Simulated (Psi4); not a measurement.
**BLYP/6-31G(d) (spherical functions) run of C4H8 (isobutene)**

Aim: the energy change on altering one bond length of C4H8 (isobutene) at BLYP/6-31G* (spherical functions), from 2 runs. 

The calculation is run with Psi4 1.11.

2 further runs of the same task are left out: 2 set aside as unsound or not needed.

**Experimental background.**

From NIST CCCBDB, for the gas: dipole moment 0.5 D.

How close the calculation comes is told below.

### Step 1. The molecule

The species is C4H8 (12 atoms), meant as a singlet with charge 0. As SMILES, `C=C(C)C`. The shape is that of a PBE0-D4/def2-TZVP optimisation.

Bond lengths: C1–C2 1.329 Å, C2–C3 1.496 Å, C2–C4 1.496 Å, C1–H5 1.085 Å, C1–H6 1.085 Å, C3–H7 1.095 Å, C3–H8 1.091 Å, C3–H9 1.095 Å, C4–H10 1.095 Å, C4–H11 1.091 Å, C4–H12 1.095 Å. Some angles: C1–C2–C3 122.2°, C1–C2–C4 122.2°, C3–C2–C4 115.7°, C2–C1–H5 121.4°, C2–C1–H6 121.4°, C2–C3–H7 110.8°, C2–C3–H8 111.8°, C2–C3–H9 110.8°, C2–C4–H10 110.8°, C2–C4–H11 111.8°.

### Step 2. The energy at BLYP/6-31G(d) (spherical functions)

Input file c4h8.dat:

```
memory 1600 mb

molecule system {
  0 1
  C     -1.08492956     2.66731063    -0.47411339
  C     -0.15138596     0.37169023    -0.06610262
  C      0.10007990    -0.71010239     2.53297000
  C      0.71639517    -1.29650330    -2.17626530
  H     -1.25757494     3.43011748    -2.36850714
  H     -1.70850139     3.85838611     1.07279752
  H     -0.97636480    -2.46970197     2.70289417
  H     -0.56538716     0.60148093     3.97656958
  H      2.07233036    -1.18619999     2.94217130
  H     -0.33701376    -3.07811819    -2.18406987
  H      0.48055735    -0.39340318    -4.01362711
  H      2.71183258    -1.79497526    -1.94471715
  units bohr
  symmetry c1
  no_reorient
  no_com
}

set globals {
  basis                6-31G*
  puream               true
  e_convergence        1e-09
  d_convergence        1e-08
  scf_type             pk
  dft_radial_points    99
  dft_spherical_points 590
}

e_tot, wfn = energy("blyp", return_wfn=True)
print_variables()
```

Started as:

```console
$ psi4 -n 1 c4h8.dat c4h8.out
```

c4h8.out:

```text
[...]
  Running in c1 symmetry.
[...]
  Nuclear repulsion =  120.176034527962145
[...]
  Multiplicity = 1
[...]
  Nalpha       = 16
  Nbeta        = 16
[...]
    Number of basis functions: 72
[...]
   @RKS iter   1:  -156.57481674744147   -8.39825e-02   1.35699e-02 DIIS/ADIIS
[...]
   @RKS iter  11:  -157.11581518008805   -2.30216e-12   4.92344e-09 DIIS
[...]
    Orbital Energies [Eh]
    ---------------------
    Doubly Occupied:
       1A     -9.915795     2A     -9.903103     3A     -9.903064
       4A     -9.890441     5A     -0.717425     6A     -0.613339
       7A     -0.598503     8A     -0.455831     9A     -0.392463
      10A     -0.384070    11A     -0.375056    12A     -0.331490
      13A     -0.315871    14A     -0.308473    15A     -0.285583
      16A     -0.198642
[...]
  @RKS Final Energy:  -157.11581518008805
   => Energetics <=
    Nuclear Repulsion Energy =            120.1760345279621447
    One-Electron Energy =                -447.6985169827570417
    Two-Electron Energy =                 195.0258843276947687
    DFT Exchange-Correlation Energy =     -24.6192170529879135
    Empirical Dispersion Energy =           0.0000000000000000
    VV10 Nonlocal Energy =                  0.0000000000000000
    Total Energy =                       -157.1158151800880489
[...]
 Multipole Moments:
 ------------------------------------------------------------------------------------
     Multipole            Electronic (a.u.)      Nuclear  (a.u.)        Total (a.u.)
 ------------------------------------------------------------------------------------
 L = 1.  Multiply by 2.5417464519 to convert [e a0] to [Debye]
 Dipole X            :          2.1772294           -2.0991645            0.0780650
 Dipole Y            :         -5.3541986            5.1619569           -0.1922416
 Dipole Z            :          0.9517095           -0.9175566            0.0341530
 Magnitude           :                                                    0.2102793
[...]
```

It took 14 s on 1 thread of Intel Xeon 6975P-C (Granite Rapids), shared host; peak memory 0.93 GiB.

### Step 3. The distorted shape: energy and gradient at BLYP/6-31G(d) (spherical functions)

Input file c4h8.xyz:

```xyz
12
C4H8
C     -0.711887     1.676319     0.084115
C     -0.217877     0.461529     0.300025
C     -0.084807    -0.110931     1.675395
C      0.379100    -0.686080    -1.151630
H     -0.803247     2.079979    -0.918355
H     -1.041867     2.306609     0.902705
H     -0.654437    -1.042071     1.765315
H     -0.436957     0.583129     2.439315
H      0.958863    -0.362871     1.891935
H     -0.178340    -1.628870    -1.155760
H      0.254300    -0.208180    -2.123920
H      1.435040    -0.949860    -1.029100
```

Input file c4h8_ase.py:

```python
import numpy as np
from ase.calculators.psi4 import Psi4
from ase.io import read

a = read('c4h8.xyz')
calc = Psi4(atoms=a, method='blyp', basis='6-31G*', memory='1600MB', num_threads=1, charge=0, multiplicity=1, label='psi4-calc')
calc.psi4.set_options({'puream': True, 'e_convergence': 1e-09, 'd_convergence': 1e-08, 'scf_type': 'pk', 'dft_radial_points': 99, 'dft_spherical_points': 590})
a.calc = calc

forces = a.get_forces()
print(f'energy: {a.get_potential_energy():.6f} eV')
print('forces / eV A^-1')
print(np.round(forces, 5))
```

Started as:

```console
$ python c4h8_ase.py
```

psi4-calc.dat, cut to the lines that bear on the results:

```text
[...]
  Running in c1 symmetry.
[...]
  Nuclear repulsion =  112.906156001231423
[...]
  Multiplicity = 1
[...]
  Nalpha       = 16
  Nbeta        = 16
[...]
    Number of basis functions: 72
[...]
   @RKS iter   1:  -156.57862150268485   -4.02403e-01   1.30096e-02 DIIS/ADIIS
[...]
   @RKS iter  12:  -157.07143441069445   -4.83169e-13   2.58104e-09 DIIS
[...]
    Orbital Energies [Eh]
    ---------------------
    Doubly Occupied:
       1A     -9.937841     2A     -9.922168     3A     -9.907673
       4A     -9.896633     5A     -0.694413     6A     -0.603324
       7A     -0.595807     8A     -0.453587     9A     -0.387248
      10A     -0.366651    11A     -0.359568    12A     -0.332533
      13A     -0.331432    14A     -0.309144    15A     -0.249446
      16A     -0.204902
[...]
  @RKS Final Energy:  -157.07143441069445
   => Energetics <=
    Nuclear Repulsion Energy =            112.9061560012314231
    One-Electron Energy =                -433.2283270354276965
    Two-Electron Energy =                 187.7413296375155198
    DFT Exchange-Correlation Energy =     -24.4905930140136725
    Empirical Dispersion Energy =           0.0000000000000000
    VV10 Nonlocal Energy =                  0.0000000000000000
    Total Energy =                       -157.0714344106944509
[...]
 Multipole Moments:
[...]
  -Total Gradient:
     Atom            X                  Y                   Z
    ------   -----------------  -----------------  -----------------
       1       -0.000894862965    -0.001005599580     0.017412234535
       2       -0.021862312791     0.043557337037     0.044570981176
       3       -0.005109054048     0.010822471211     0.007162126918
       4        0.016943415015    -0.031707887338    -0.045816927825
       5        0.001530497960    -0.004650647458     0.005297619222
       6        0.002149916628    -0.004042393614    -0.005958925342
       7        0.003317175883     0.006111317400    -0.002269606905
       8        0.002834042749    -0.005841223202    -0.004781539804
       9       -0.006329799309     0.002044297639    -0.003021877465
      10        0.007572451443    -0.000321511331    -0.006199986162
      11        0.004025564586    -0.009701198124     0.000729365098
      12       -0.004177068902    -0.005265040892    -0.007122601805
[...]
```

On the terminal:

```text
energy: -4274.131435 eV
forces / eV A^-1
[[ 0.04602  0.05171 -0.89537]
 [ 1.12421 -2.23981 -2.29193]
 [ 0.26272 -0.55651 -0.36829]
 [-0.87127  1.63049  2.356  ]
 [-0.0787   0.23915 -0.27241]
 [-0.11055  0.20787  0.30642]
 [-0.17058 -0.31426  0.11671]
 [-0.14573  0.30037  0.24588]
 [ 0.32549 -0.10512  0.15539]
 [-0.38939  0.01653  0.31882]
 [-0.207    0.49886 -0.03751]
 [ 0.21479  0.27074  0.36626]]
```

It took 17 s on 1 thread of Intel Xeon 6975P-C (Granite Rapids), shared host; peak memory 0.92 GiB.

### Step 4. What came out

Level: BLYP/6-31G* (spherical functions).

| quantity | value |
| --- | --- |
| first shape: total energy | -157.11582 Eh |
| first shape: dipole moment | 0.53 D |
| first shape: HOMO energy | -5.41 eV |
| first shape: LUMO energy | 0.24 eV |
| first shape: HOMO–LUMO gap | 5.64 eV |
| distorted shape: total energy | -157.07143 Eh |
| distorted shape: dipole moment | 0.46 D |
| distorted shape: HOMO energy | -5.58 eV |
| distorted shape: LUMO energy | 0.24 eV |
| distorted shape: HOMO–LUMO gap | 5.82 eV |
| distorted shape: largest force on an atom | 3.396 eV/Å |
| energy change with the C2–C4 bond stretched from 1.496 to 1.944 Å | 1.208 eV |

**Reading.** With the C2–C4 bond stretched from 1.496 to 1.944 Å the energy rises by 1.21 eV (28 kcal/mol). The first shape isn't relaxed at this level, so the change isn't measured from a minimum. The measured dipole moment is 0.50 D (NIST CCCBDB); the computed value is 0.03 D (7 %) too high.
